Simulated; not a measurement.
# B₂H (doublet): trial inputs and their diagnosis at distance B1–H3 = 4.052 Å

2 inputs are run for B₂H (doublet) as typed; the log has to tell whether the result can be used and what must change.

Program: an electronic-structure code, Gaussian basis. Level of theory: the settings change from run to run. These are calculated values, not measurements.

22 further runs of the same task are left out: 1 for a known fault of the program, 14 that didn't finish, 7 set aside as unsound or not needed.

### Step 1. What is computed

The geometry derives from a PBE0/def2-TZVP stationary point (not a proven minimum). One bond is set to the value named and the two fragments are kept rigid.

3 atoms, charge 0, spin multiplicity 2.

Atoms are counted from 1 here; the program's logs count them from 0.

Bond lengths: B1–B2 1.523 Å.

Coordinates:

```xyz
3
B2H
B     0.0000    0.0000   -0.8431
B     0.0000    0.0000   -2.3658
H     0.0000    0.0000    3.2089
```

### Step 2. Try 1

Contents of in.yaml:

```yaml
crystal:
  periodic: [false, false, false]
  atoms:
    - {symbol: B, position_ang: [0.000000, 0.000000, -0.843096]}
    - {symbol: B, position_ang: [0.000000, 0.000000, -2.365808]}
    - {symbol: H, position_ang: [0.000000, 0.000000, 3.208904]}
basis:
  gaussian: {orbitals: def2-mTZVP}
magnetization: {spin_polarized: false, initial_magnetization: 1}
correlation: {method: sc_nevpt2, electrons: valence, active_space: {window: {electrons: 3, orbitals: 2}}}
output: {forces: true}
```

On the command line:

```
> dft run in.yaml --threads 1 --pin off --events-out ev --progress --plain --max-ram 2393MiB
```

What it wrote:

```text
Functional definition: HF
  name "HF"
  cite "Fock, Z. Phys. 61, 126 (1930) doi:10.1007/BF01340294"
  parent pbe
  exchange = exact_x
  correlation = 0
387 factors; integrals over basis functions are off by at most 6.9e-4 eV
mean field evaluation 1: about -1340.5249 eV, gradient 1.6e1 eV
mean field evaluation 2: about -1340.5275 eV, gradient 1.6e1 eV
mean field evaluation 4: about -1346.7411 eV, gradient 9.2e0 eV
mean field evaluation 8: about -1347.8120 eV, gradient 1.8e0 eV
mean field evaluation 16: about -1347.8371 eV, gradient 2.8e-5 eV
mean field evaluation 32: about -1340.5249 eV, gradient 1.6e1 eV
mean field evaluation 64: about -1341.7551 eV, gradient 1.0e1 eV
mean field evaluation 96: about -1347.8371 eV, gradient 4.6e-3 eV
mean field evaluation 128: about -1348.0363 eV, gradient 3.1e-1 eV
mean field evaluation 160: about -1348.0204 eV, gradient 5.0e-4 eV
mean field evaluation 192: about -1347.8371 eV, gradient 2.4e-3 eV
mean field -1348.06845073 eV, -49.5406018108 hartree, gradient 4.6e-6 eV, S^2 0.750000; 14 other end points of the search recorded, 0 dependent functions left out
reference -1348.02044306 eV, -49.5388375613 hartree; 6, 5 occupied and 35, 36 virtual orbitals, 387 factors
state -1348.06845073 eV, -49.5406018108 hartree
state -1348.06845073 eV, -49.5406018108 hartree; corrected -1350.99277960 eV, -49.6480689145 hartree
state -1345.05577791 eV, -49.4298881268 hartree
state -1345.05577791 eV, -49.4298881268 hartree; corrected -1349.63745796 eV, -49.5982617631 hartree
state -1348.06845073 eV, -49.5406018108 hartree; corrected -1350.99277960 eV, -49.6480689145 hartree
state -1344.84140078 eV, -49.4220099126 hartree
state -1344.84140078 eV, -49.4220099126 hartree; corrected -1349.56982104 eV, -49.5957761519 hartree
state -1348.06845073 eV, -49.5406018108 hartree; corrected -1350.99277960 eV, -49.6480689145 hartree
WARN: 1 active orbitals are nearly empty or full. The corrections depend on them more than the energy does, and are more stable in an active space without them
the calculation of the forces begins
Error: an active orbital is full or empty, and SC-NEVPT2 has no forces then: leave it out of the active space
```

Wall time 1.8 s (1 thread of Arm Neoverse V1, shared host).

Diagnosis: The run stopped with an error. It says: «an active orbital is full or empty, and SC-NEVPT2 has no forces then: leave it out of the active space». Cure: drop the forces, or choose an active space whose orbitals are all partly filled.

### Step 3. Try 2

Contents of in.yaml:

```yaml
crystal:
  periodic: [false, false, false]
  atoms:
    - {symbol: B, position_ang: [0.000000, 0.000000, -0.843096]}
    - {symbol: B, position_ang: [0.000000, 0.000000, -2.365808]}
    - {symbol: H, position_ang: [0.000000, 0.000000, 3.208904]}
basis:
  gaussian: {orbitals: 6-31G, point_charges: [{charge: 1.00, position_ang: [3.046, -0.374, -0.472]}]}
magnetization: {spin_polarized: false, initial_magnetization: 1}
correlation: {active_space: {window: {electrons: 3, orbitals: 3}, states: [{multiplicity: 2, weights: [1, 1]}], root: 2}}
```

The command is unchanged.

What it wrote:

```text
Error: the active space averages no state 2, counted from zero
```

Run time: 0.03 s. Hardware: 1 thread of Arm Neoverse V1, shared host.

Diagnosis: The run was refused. The root asked for lies beyond the states averaged. Fix: average more states or name a lower root.

### Step 4. Summary

| try | level | ended | cause | time |
| --- | --- | --- | --- | --- |
| 1 | NEVPT2(3,2)/def2-mTZVP | stopped by an error | an active orbital is full or empty, and SC-NEVPT2 has no forces then: leave it out of the active space | 1.8 s |
| 2 | CASSCF(3,3)/6-31G | refused | the root asked for lies beyond the states averaged | 0.03 s |

1 stopped by an error, 1 refused.
